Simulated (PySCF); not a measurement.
**BLYP/def2-TZVPP run of H2CO (formaldehyde)**

What is the vertical ionisation energy of H2CO (formaldehyde) at BLYP/def2-TZVPP? The job is set up through a Python script.

The calculation is run with PySCF 2.14.0.

1 further run of the same task is left out (set aside as unsound or not needed). Runs told in other sessions of the task aren't counted.

**Measured values to compare with.**

From NIST CCCBDB, for the gas: vertical ionisation energy 10.88 eV; dipole moment 2.33 D.

How close the calculation comes is told below.

## (1) The system as given

The species is H2CO (4 atoms), meant as a singlet with charge 0. SMILES: `C=O`. The shape is that of a PBE0-D4/def2-TZVP optimisation.

Bond lengths: C1–O2 1.195 Å, C1–H3 1.109 Å, C1–H4 1.109 Å. Angles: O2–C1–H3 122.0°, O2–C1–H4 122.0°, H3–C1–H4 116.0°.

## (2) A single-point energy at BLYP/def2-TZVPP

calc.py reads:

```python
from pyscf import gto, dft

mol = gto.M(
    atom='''
C     -0.002800    -0.002200    -0.003300
O      0.692000     0.544400     0.801300
H     -0.544800     0.559700    -0.790500
H     -0.144300    -1.101900    -0.007500
''',
    basis='def2-tzvpp',
    verbose=3,
    max_memory=1860,
)

mf = dft.RKS(mol, xc='blyp')
mf.conv_tol = 1e-10
mf.grids.level = 5
mf.kernel()
if not mf.converged:
    mf = mf.newton().run(mf.mo_coeff, mf.mo_occ)

e_final = mf.e_tot
print('E = %.10f Eh' % e_final)
```

Run with:

```sh
$ OMP_NUM_THREADS=1 python calc.py
```

The log of the run:

```text
converged SCF energy = -114.528586693266
E = -114.5285866933 Eh
```

Run time: 7.8 s. Hardware: 1 thread of Arm Neoverse V1, shared host; peak memory 0.42 GiB.

## (3) The doublet cation

calc.py reads:

```python
from pyscf import gto, dft

mol = gto.M(
    atom='C -0.002800 -0.002200 -0.003300; O 0.692000 0.544400 0.801300; H -0.544800 0.559700 -0.790500; H -0.144300 -1.101900 -0.007500',
    max_memory=1860,
    verbose=3,
    charge=1,
    basis='def2-tzvpp',
    spin=1,
)

mf = dft.UKS(mol, xc='blyp')
mf.grids.level = 5
mf.conv_tol = 1e-10
mf.kernel()
if not mf.converged:
    mf = mf.newton().run(mf.mo_coeff, mf.mo_occ)

e_final = mf.e_tot
print('E = %.10f Eh' % e_final)
```

Run with:

```sh
$ OMP_NUM_THREADS=1 python calc.py
```

The log of the run:

```text
converged SCF energy = -114.1370940513  <S^2> = 0.75503113  2S+1 = 2.0050248
E = -114.1370940513 Eh
```

Wall time 14 s (1 thread of Arm Neoverse V1, shared host); peak memory 0.44 GiB.

## (4) Results

Level: BLYP/def2-TZVPP.

```
                                          quantity          value
                        singlet H2CO: total energy  -114.52859 Eh
                       singlet H2CO: dipole moment         2.15 D
                         singlet H2CO: HOMO energy       -6.14 eV
                         singlet H2CO: LUMO energy       -2.42 eV
                       singlet H2CO: HOMO–LUMO gap        3.73 eV
                      doublet cation: total energy  -114.13709 Eh
doublet cation: HOMO energy (highest over α and β)      -17.29 eV
 doublet cation: LUMO energy (lowest over α and β)      -15.22 eV
                              doublet cation: ⟨S²⟩          0.755
vertical ionisation energy (to the doublet cation)      10.653 eV
```

What this shows: The vertical ionisation energy comes to 10.65 eV (246 kcal/mol). The negative HOMO energy of the first species, 6.14 eV, lies 4.51 eV below that difference. The measured vertical value is 10.88 eV (NIST CCCBDB): this level is 0.23 eV (2.1 %) too low. At BLYP/def2-TZVPP: Experiment gives 2.33 D for the dipole moment (NIST CCCBDB), so the computed value is 0.18 D (8 %) too low.
